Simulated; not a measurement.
# YSi2, first-principles data

YSi2:
```
YSi2
1.0
    4.02750     0.00000     0.00000
   -2.01375     3.48792     0.00000
    0.00000     0.00000     3.87554
Y Si
1 2
Cartesian
  0.00000   0.00000   0.00000
  0.00000   2.32528   1.93777
  2.01375   1.16264   1.93777
```

Space group P6/mmm (No. 191); conventional cell a = b = 4.0275 Å, c = 3.8755 Å, α = β = 90.00°, γ = 120.00°.

Method: LDA in a plane-wave PAW code. Geometry: relaxed at this level of theory. Other levels are named where they apply.

**Cell and energy**

- Volume per atom = 18.15 Å³
- Density = 4.42 g/cm³
- Formation energy from the elements (no fitted shifts) = -0.63 eV/atom

**Electronic structure**

Electronic character: metallic (no gap)
Density of states at the Fermi level: 0.71 states/eV per atom (mean over ±0.08 eV)

**Mechanics**

- Bulk modulus (Birch–Murnaghan fit): 94.5 GPa
- Pressure derivative B′: 4.3
- Elastic constants (relaxed ions, GPa): C11 = 124, C12 = 128, C13 = 57.8, C33 = 143, C44 = 58.8
- Mechanical stability: unstable (C has a negative eigenvalue)

**Phonons**

- Highest zone-centre frequency = 432 cm^-1
- Zone-centre stability = no imaginary mode at Γ

Measured values beside these (the calculation is for a static lattice, so differences also hold thermal and zero-point effects unless the basis says static lattice):

| quantity | measured | LDA | basis and source |
|---|---|---|---|
| ΔH_f (eV/atom) | -0.64 | -0.63 | room temperature; 298 K; as given in Amanda Wang, Ryan Kingsbury, Matthew McDermott et al., Scientific Reports (2021), doi:10.1038/s41598-021-94550-5 |

Its axis ratio c/a = 0.96 departs by over 6 % from that of the usual cell of this phase: another minimum, or an error of the functional. Symmetry was held in the LDA relaxation. The run is not spin-polarised. As this level gives no gap, shear constants depend on the k-mesh and smearing (Fermi–Dirac, 0.1 eV here). As this level gives no gap, phonon frequencies hold no LO–TO term and depend on the k-mesh and smearing (Fermi–Dirac, 0.1 eV here). The references are the lowest solids computed at this level, not always the standard phases. Spin–orbit coupling is left out wherever it is not named.

Potentials: the later of the program's two PAW sets.
